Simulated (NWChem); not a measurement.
# HCN (hydrogen cyanide) at BP86/aug-cc-pVDZ

Aim: the charge distribution of HCN (hydrogen cyanide). 

The results are computed with NWChem 7.3.0.

8 further runs of the same task are left out: 1 that didn't finish, 7 set aside as unsound or not needed.

### Step 1. Starting point

The species is HCN (3 atoms), meant as a singlet with charge 0. SMILES: `C#N`. The coordinates come from a PBE0-D4/def2-TZVP relaxation.

Bond lengths: C1–N2 1.146 Å, C1–H3 1.069 Å. Angles: N2–C1–H3 180.0°.

### Step 2. Energy and one-electron properties at BP86/aug-cc-pVDZ

chn.nw reads:

```
start chn
title "CHN BP86"
memory total 2200 mb
geometry units angstroms noautosym nocenter noautoz
C       -0.005600      -0.024400      -0.005600
N        0.252000       1.061000       0.255200
H       -0.246400      -1.036600      -0.249500
end
basis "ao basis" spherical bse
* library aug-cc-pVDZ
end
dft
xc becke88 perdew86
grid fine
convergence energy 1e-05
iterations 100
mulliken
noprint "final vectors analysis"
end
property
dipole
quadrupole
mulliken
end
task dft property
```

The run is started by

```console
$ nwchem chn.nw > chn.out
```

**Question.** What will come out? Wanted: total energy; dipole moment.

**Answer.** As computed:

Level: BP86/aug-cc-pVDZ.

| quantity | value |
| --- | --- |
| total energy | -93.43388 Eh |
| dipole moment | 2.96 D |

Experiment gives 2.98 D for the dipole moment (NIST CCCBDB), so the computed value is 0.02 D (0.8 %) too low.

**Sources of the measured values.**

From NIST CCCBDB, for the gas: dipole moment 2.98 D.

Time and hardware: the NWChem run behind this (3 atoms in its input) took 3.3 s (wall time) on one thread of AMD EPYC 7R43 (Zen 3). The host was shared, so the time is rough.
